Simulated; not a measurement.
Task: BaTiO₃ in space group P4mm (No. 99; Ti on 1b, Ba on 1a, O on 1b, O on 2c) is relaxed with the unnamed program at the HSE06 level (PAW). What lattice parameters of the conventional cell result?

Result: a = 3.950 Å, c = 4.136 Å.

Task: Give the free coordinates with the occupied sites.

Result: In one choice of origin and axes:

```csv
atom,site,symmetry,x,y,z
Ti,1b,4mm,0.5000,0.5000,0.4561
Ba,1a,4mm,0.0000,0.0000,0.9378
O,1b,4mm,0.5000,0.5000,0.8902
O,2c,2mm.,0.0000,0.5000,0.4109
```

Task: Is it a metal or does it have a gap at this level?

Result: A gap of 3.37 eV, indirect.

Measured, for comparison: gap (eV) 3.26 [optical gap; temperature not stated; as given in Jiangang He, Cesare Franchini, Journal of Physics Condensed Matter (2017), arXiv:1706.08159] against 3.37. The calculation is for a static lattice.

The cell was relaxed with HSE06 under the symmetry of its start. The run is not spin-polarised. The hybrid was solved on a coarse mesh, the path and, where they were found, the r²SCAN edge points; its band edges are the extreme levels among these. Spin–orbit coupling is left out wherever it is not named.

Potentials: the later of the program's two PAW sets.
